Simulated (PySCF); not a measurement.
# Computed and published core binding energies of methane

The experiment to reproduce (core binding energies): C 1s of C1 290.80 eV [3]; C 1s of C1 290.83 eV [4]; C 1s of C1 290.84 eV [5]; C 1s of C1 290.84 eV [6]; C 1s of C1 290.84 eV [7]; C 1s of C1 290.84 eV [8]; C 1s of C1 290.91 eV [10]. Sources and the comparison follow the method.

Species: methane, CH4.
Numbering: `[CH4:1]`

Structure used (GFN2-xTB), in Å, numbered top down from 1:
```
atom  x, y, z in Å
C1     0.0017    0.0006   -0.0035
H2     0.9054   -0.5948   -0.0169
H3     0.2007    0.9684   -0.4449
H4    -0.3289    0.1314    1.0186
H5    -0.7703   -0.5027   -0.5706
```

Computed, not measured: delta-SCF UKS SCAN, pcX-2 on the ionised atom, pcseg-1 elsewhere, spin-free X2C (PySCF). These are vertical core ionisation energies against the vacuum level, from separate self-consistent calculations with and without the core hole.

```json
{"atom": "C1", "environment": "methane carbon", "level": "C 1s", "this calculation (eV)": "290.75", "reference (eV)": "290.71", "difference (eV)": "+0.04", "source": "[1]"}
{"atom": "C1", "environment": "methane carbon", "level": "C 1s", "this calculation (eV)": "290.75", "reference (eV)": "290.77", "difference (eV)": "-0.02", "source": "[2]"}
{"atom": "C1", "environment": "methane carbon", "level": "C 1s", "this calculation (eV)": "290.75", "reference (eV)": "290.80", "difference (eV)": "-0.05", "source": "[3]"}
{"atom": "C1", "environment": "methane carbon", "level": "C 1s", "this calculation (eV)": "290.75", "reference (eV)": "290.83", "difference (eV)": "-0.08", "source": "[4]"}
{"atom": "C1", "environment": "methane carbon", "level": "C 1s", "this calculation (eV)": "290.75", "reference (eV)": "290.84", "difference (eV)": "-0.09", "source": "[5]"}
{"atom": "C1", "environment": "methane carbon", "level": "C 1s", "this calculation (eV)": "290.75", "reference (eV)": "290.84", "difference (eV)": "-0.09", "source": "[6]"}
{"atom": "C1", "environment": "methane carbon", "level": "C 1s", "this calculation (eV)": "290.75", "reference (eV)": "290.84", "difference (eV)": "-0.09", "source": "[7]"}
{"atom": "C1", "environment": "methane carbon", "level": "C 1s", "this calculation (eV)": "290.75", "reference (eV)": "290.84", "difference (eV)": "-0.09", "source": "[8]"}
{"atom": "C1", "environment": "methane carbon", "level": "C 1s", "this calculation (eV)": "290.75", "reference (eV)": "290.85", "difference (eV)": "-0.10", "source": "[9]"}
{"atom": "C1", "environment": "methane carbon", "level": "C 1s", "this calculation (eV)": "290.75", "reference (eV)": "290.91", "difference (eV)": "-0.16", "source": "[10]"}
{"atom": "C1", "environment": "methane carbon", "level": "C 1s", "this calculation (eV)": "290.75", "reference (eV)": "292.08", "difference (eV)": "-1.33", "source": "[11]"}
```

[1] computed, CVS-FCI/ACVQZ, gas; Reference energies for non-relativistic core ionization potentials, arXiv:2604.05920 Note: vertical, non-relativistic; basis ACVQZ (aug-cc-pCVXZ family as the paper defines it).
[2] computed, CVS-ΔCCSD(T)+ΔCVS, SFX2C-1e, CBS(cc-pCVXZ, X=T,Q,5), gas; Zheng, Zhang, Jin, Southworth, Cheng, Phys. Chem. Chem. Phys. 2022, 24, 13587
[3] measured, gas; Besley, J. Chem. Theory Comput. 2021, 17, 3644 (DFT calculations of core-electron binding energies at the K-edge of heavier elements)
[4] measured, gas; Arias-Martinez, Cunha, Oosterbaan, Lee, Head-Gordon, Phys. Chem. Chem. Phys. 2022, 24, 20728 (arXiv:2204.13056)
[5] measured, gas; Wang, Chong, Molecules 2025, 30, 2887 (The role of exchange energy in modeling core-electron binding energies of strongly polar bonds) Note: vertical.
[6] measured, gas; CORE65 (Golze, Keller, Rinke, J. Phys. Chem. Lett. 2020, 11, 1840), as tabulated in Jana, Herbert, J. Chem. Phys. 2023, 158, 094111, SI
[7] measured, gas; Reference energies for non-relativistic core ionization potentials, arXiv:2604.05920
[8] measured, gas; Thomas, Saethre, Boerve, Bozek, Huttula, Kukk, J. Phys. Chem. A 2004, 108, 4983 (carbon 1s photoelectron spectroscopy of halomethanes) Note: vertical.
[9] computed, CVS-FCI/ACVTZ, gas; Reference energies for non-relativistic core ionization potentials, arXiv:2604.05920 Note: vertical, non-relativistic; basis ACVTZ (aug-cc-pCVXZ family as the paper defines it).
[10] measured, gas; Zheng, Zhang, Jin, Southworth, Cheng, Phys. Chem. Chem. Phys. 2022, 24, 13587
[11] computed, CVS-FCI/ACVDZ, gas; Reference energies for non-relativistic core ionization potentials, arXiv:2604.05920 Note: vertical, non-relativistic; basis ACVDZ (aug-cc-pCVXZ family as the paper defines it).

Problem. How far is it from the measured entries?

Solution. Over the 4 different measured values (1 distinct line) the mean signed difference is -0.09 eV, the mean unsigned one 0.09 eV and the largest 0.16 eV; the computed references in the table aren't counted. The calculation is vertical and has no vibrational structure, and measured positions depend on the energy calibration.

Isolated species at its GFN2-xTB geometry, gas phase.

Cost: the PySCF run behind this (5 atoms in its input) needed 0.8 s on one thread (processor not recorded).
